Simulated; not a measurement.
In plane-wave PAW r²SCAN, InSe in the hexagonal phase (P6_3/mmc; In on 4f, Se on 4f) relaxes to a = 4.043 Å, c = 17.433 Å. In has 3 nearest neighbours from 2.65 Å (trigonal pyramidal); Se has 3 nearest neighbours from 2.65 Å (trigonal pyramidal). Its formation energy from the elements is -0.68 eV/atom, with no fitted shifts.

The Kohn–Sham gap is 0.95 eV (direct). The valence maximum lies at Γ and the conduction minimum at Γ.

Measured, for comparison: gap (eV) 1.17 [temperature not stated; as given in Sangtae Kim, Miso Lee, Changho Hong et al., Scientific Data (2020), doi:10.1038/s41597-020-00723-8] against 0.95 (no spin–orbit coupling). The calculation is for a static lattice.

Symmetry was held in the r²SCAN relaxation. A crystal of weakly bound layers computed without a dispersion correction: the cell and the soft elastic constants depend strongly on that. The references are the lowest solids computed at this level, not always the standard phases. Scalar-relativistic: spin–orbit coupling is off unless named, which matters more the heavier the elements.

Potentials: the earlier of the program's two PAW sets. The files were generated under PBE; for other functionals the program regenerates the frozen cores, and for LDA and PBEsol the local potential too.
